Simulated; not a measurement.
**Chalcopyrite CdSiAs₂ (structure not from a measured cell)**

These are PBE (PAW) values and carry that method's errors.

Run with plane-wave cutoff 520 eV, 8×8×8 k mesh, Fermi–Dirac smearing 0.01 eV, scalar-relativistic PAW data made under PBE.

Cell (relaxed with PBEsol):

```cif
data_As8Cd4Si4
_chemical_formula_sum 'Cd4 Si4 As8'
_space_group_name_H-M_alt 'I-42d'
_space_group_IT_number 122
_space_group_name_Hall 'I -4 2bw'
_cell_length_a 5.87635
_cell_length_b 5.87635
_cell_length_c 10.95922
_cell_angle_alpha 90.000
_cell_angle_beta 90.000
_cell_angle_gamma 90.000
loop_
_atom_site_label
_atom_site_type_symbol
_atom_site_symmetry_multiplicity
_atom_site_Wyckoff_symbol
_atom_site_fract_x
_atom_site_fract_y
_atom_site_fract_z
_atom_site_occupancy
Cd1 Cd 4 a 0.00000 0.00000 0.00000 1
Si1 Si 4 b 0.00000 0.00000 0.50000 1
As1 As 8 d 0.28724 0.25000 0.12500 1
```
(The calculation used a cell of 8 atoms; values per cell refer to that cell.)

```json
{
 "band_gap": "0.67 eV"
}
```

Measured, for comparison: band gap 1.55 eV (temperature not stated, no zero-point or thermal correction, direct, our sources range from 1.55 to 1.60; as tabulated in Rashkeev et al. (1999), arXiv:cond-mat/9809378).

Note: cell and atoms aren't relaxed at this level (largest force component 0.09 eV/Å, pressure 2.9 GPa).

Spin–orbit coupling is not included.

Computed values are for the static lattice.

It cost around 3 core-minutes (rough) of CPU time.

The program is a quantum-chemistry and plane-wave code.
